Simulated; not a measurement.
With r²SCAN (plane waves, PAW), Y2C in the trigonal phase (R-3m; C on 3a, Y on 6c) relaxes to a = 3.617 Å, c = 18.400 Å. C has 6 nearest neighbours from 2.49 Å (octahedral); Y has 3 nearest neighbours from 2.49 Å (trigonal pyramidal). Against the elements it lies at -0.44 eV/atom, with no fitted shifts.

Electronic character: metallic (no gap). Gap from r²SCAN with spin–orbit coupling: none (metallic).

The bulk modulus is 63.7 GPa.

Measured, for comparison: ΔH_f (eV/atom) -0.33 [room temperature; 298 K; as given in Amanda Wang, Ryan Kingsbury, Matthew McDermott et al., Scientific Reports (2021), doi:10.1038/s41598-021-94550-5] against -0.44. The calculation is for a static lattice.

The workflow started from an entry of the Crystallography Open Database (COD). Whether it is the stable phase at ambient conditions was not checked. The r²SCAN relaxation kept the symmetry of its start; whether a distortion lowers the energy is not shown. The run is not spin-polarised. The references are the lowest solids computed at this level, not always the standard phases. Scalar-relativistic: spin–orbit coupling is off unless named, which matters more the heavier the elements.

Potentials: the later of the program's two PAW sets.
